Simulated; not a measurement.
We consider rock-salt LiBr, described by r²SCANh (PAW).

Run with plane-wave cutoff 520 eV, 8×8×8 k mesh, Fermi–Dirac smearing 0.01 eV, scalar-relativistic PAW data made under PBE.

Properties against volume:

```json
[
 {"V (Å³/atom)": "19.437", "P (GPa)": "1.64", "direct gap at Γ (eV)": "6.793"},
 {"V (Å³/atom)": "19.901", "P (GPa)": "0.85", "direct gap at Γ (eV)": "6.666"},
 {"V (Å³/atom)": "20.460", "P (GPa)": "0.02", "direct gap at Γ (eV)": "6.523"},
 {"V (Å³/atom)": "20.972", "P (GPa)": "-0.64", "direct gap at Γ (eV)": "6.401"},
 {"V (Å³/atom)": "21.483", "P (GPa)": "-1.22", "direct gap at Γ (eV)": "6.287"}
]
```

A straight line through the gaps at Γ against ln V gives a volume deformation potential dE_g(Γ)/d ln V of -5.1 eV: the gap at Γ widens under compression.

Measured, for comparison: band gap 7.6 eV (temperature not stated, not corrected to a static lattice; as tabulated in Abedi et al. (2022), arXiv:2211.14644).

Spin–orbit coupling is not included.

The program is an electronic-structure code.
